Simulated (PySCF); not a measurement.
## Computed NMR parameters against published values

Numbering as in the mapped SMILES `[CH3:1][O:2][CH2:3][CH2:4][OH:5]`. Hydrogens are named by the atom that carries them.

Measured values that the calculation should reproduce: δ $^{17}$O O5 -5.4; O2 -22.4 ppm (measured; liquid, neat, 295 K; 17O NMR survey of organic solvents and oxofluorinated compounds, PMC5915748).

Computed data (PySCF 2.14): PBE0-D3(BJ)/def2-TZVP structure, σ from GIAO-B97-2/pcSseg-2. Single conformer, one averaged value for each set of equivalent atoms, non-relativistic Hamiltonian, no solvent.

**Question.** What does the calculation give, and how does it compare?

**Answer.** 
Reference values: measured (liquid, neat, 295 K; 17O NMR survey of organic solvents and oxofluorinated compounds, PMC5915748).
```json
{"atoms": "O5", "quantity": "δ $^{17}$O vs D2O (external)", "reference": "-5.4", "computed": "–", "computed, scaled": "-14.6"}
{"atoms": "O2", "quantity": "δ $^{17}$O vs D2O (external)", "reference": "-22.4", "computed": "–", "computed, scaled": "-21.1"}
```

Computed shifts are σ(ref) − σ with the named reference compound (TMS for H and C) calculated as an isolated molecule at the same level. The measured values may be among those fitted. Shieldings were converted by a linear fit to measured shifts: $^{17}$O (scatter 12.3 ppm rms vs liquid water, solution or neat liquid). Occasional misses reach two or three times the rms, and more in compound classes unlike the fitted ones.

The B97-2/pcSseg-2 NMR shielding run behind this (13 atoms in its input) needed 40 s on 2 threads of AMD EPYC, with a peak memory of 1.9 GiB. The host was shared with other jobs, which can slow a run.
